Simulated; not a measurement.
CsCl, first-principles data

CsCl:
```
CsCl
1.0
    3.96936     0.00000     0.00000
    0.00000     3.96936     0.00000
    0.00000     0.00000     3.96936
Cs Cl
1 1
Direct
  0.00000   0.00000   0.00000
  0.50000   0.50000   0.50000
```

Space group Pm-3m (No. 221), CsCl type; conventional cell a = b = c = 3.9694 Å, α = β = γ = 90.00°.

Method: LDA in a plane-wave PAW code. Geometry: relaxed at this level of theory. Other levels are named where they apply.

**Cell and energy**

```json
{
  "volume_per_atom": "31.27 Å³",
  "density": "4.47 g/cm³",
  "Formation energy from the elements (no fitted shifts)": "-2.03 eV/atom"
}
```

**Electronic structure**

```json
{
  "band_gap": "4.99 eV (direct)",
  "valence_band_maximum": "at Γ",
  "conduction_band_minimum": "at Γ",
  "Electron effective mass, band 1 of 2 at the edge": "1.3 along [100], 0.73 along [110], 0.52 along [111] (mₑ)",
  "Electron effective mass, band 2 of 2 at the edge": "0.33 along [100], 0.40 along [110], 0.52 along [111] (mₑ)",
  "Hole effective mass, band 1 of 3 at the edge": "2.7 along [100], 2.7 along [110], 2.7 along [111] (mₑ)",
  "Hole effective mass, band 2 of 3 at the edge": "2.7 along [100], 2.6 along [110], 2.7 along [111] (mₑ)",
  "Hole effective mass, band 3 of 3 at the edge": "0.48 along [100], 0.48 along [110], 0.48 along [111] (mₑ)"
}
```

**Mechanics**

```json
{
  "Bulk modulus (Birch–Murnaghan fit)": "24.8 GPa",
  "Pressure derivative B′": "5.2",
  "Elastic constants (relaxed ions, GPa)": "C11 = 44.4, C12 = 15.1, C44 = 13.8",
  "mechanical_stability": "stable (all eigenvalues of C positive)",
  "hill_bulk_and_shear_moduli": "24.8 and 14.2 GPa",
  "Young's modulus": "35.7 GPa",
  "Poisson's ratio": "0.26",
  "debye_temperature_from_the_elastic_constants": "187 K"
}
```

**Dielectric response**

```json
{
 "Electronic dielectric constant ε∞ (DFPT)": "3.16",
 "Static dielectric constant ε0 (ions relaxed, cell fixed)": "7.31",
 "Born charges (a third of the trace)": "Cs +1.35, Cl -1.35 e"
}
```

**Phonons**

```json
{
 "Highest zone-centre frequency (without LO–TO term)": "111 cm⁻¹",
 "zone_centre_stability": "no imaginary mode at Γ",
 "dynamical_stability_on_the_path": "stable (no imaginary branch)",
 "zero_point_energy": "16.9 meV/atom",
 "Vibrational entropy at 300 K": "48.3 J/(K·mol of atoms)"
}
```

Measured values beside these (the calculation is for a static lattice, so differences also hold thermal and zero-point effects unless the basis says static lattice):

```tsv
quantity	measured	LDA	basis and source
B₀ (GPa)	18.2	24.8	room temperature; as given in arXiv:1605.08080
ε∞	2.62	3.16	room temperature; 297 K; as given in H. H. Li, Journal of Physical and Chemical Reference Data (1976), doi:10.1063/1.555536
ε0	7.20	7.31	room temperature; as given in Jiawang Hong, David Vanderbilt, Physical Review B (2013), arXiv:1307.0132
C11 (GPa)	36.4	44.4	temperature not stated; as given in Zhong-Li Liu, Ya-Dong Wei, Xiao-Dong Xu et al., Computational Materials Science (2023), arXiv:2002.00005
C12 (GPa)	8.8	15.1	temperature not stated; as given in Zhong-Li Liu, Ya-Dong Wei, Xiao-Dong Xu et al., Computational Materials Science (2023), arXiv:2002.00005
C44 (GPa)	8.0	13.8	temperature not stated; as given in Zhong-Li Liu, Ya-Dong Wei, Xiao-Dong Xu et al., Computational Materials Science (2023), arXiv:2002.00005
ω_TO (cm⁻¹)	106	111	temperature not stated; as given in arXiv:cond-mat/9408044
ΔH_f (eV/atom)	-2.29	-2.03	room temperature; 298 K; as given in McBride, Gordon, Reno, NASA TM-4513 (1993)
```

Symmetry was held in the LDA relaxation. The references are the lowest solids computed at this level, not always the standard phases (solids in place of the gases). Spin–orbit coupling is left out wherever it is not named.

Potentials: the earlier of the program's two PAW sets. The files were generated under PBE; for other functionals the program regenerates the frozen cores, and for LDA and PBEsol the local potential too.
